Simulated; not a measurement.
According to DFT-r²SCAN with PAW potentials, BN in the zinc blende structure (F-43m) relaxes to a = 3.610 Å. N has 4 nearest neighbours from 1.56 Å (tetrahedral); B has 4 nearest neighbours from 1.56 Å (tetrahedral). Against the elements it lies at -1.31 eV/atom, with no fitted shifts.

The Kohn–Sham gap is 5.00 eV (indirect). The valence maximum lies at Γ and the conduction minimum at X (3 equivalent valleys). HSE06 on the same cell gives 5.79 eV. The electron mass is 0.29, 0.29, 0.87 mₑ (principal values).

The bulk modulus is 392 GPa. Bader charges are N -2.26, B +2.26 e.

Measured, for comparison: gap (eV) 6.20 [room temperature; 300 K; as given in arXiv:1206.3780] against 5.00; HSE06 5.79; a (Å) 3.593 [static lattice; 0 K; as given in Tamar Goldzak, Xiao Wang, Hong-Zhou Ye et al., The Journal of Chemical Physics (2022), arXiv:2208.04865] against 3.610; B₀ (GPa) 410 [static lattice; 0 K; as given in Daniel Mejia-Rodriguez, S. B. Trickey, Physical review. B. (2018), arXiv:1807.09216] against 392. The calculation is for a static lattice.

Symmetry was held in the r²SCAN relaxation. The references are the lowest solids computed at this level, not always the standard phases (solids in place of the gases).

Potentials: the later of the program's two PAW sets.
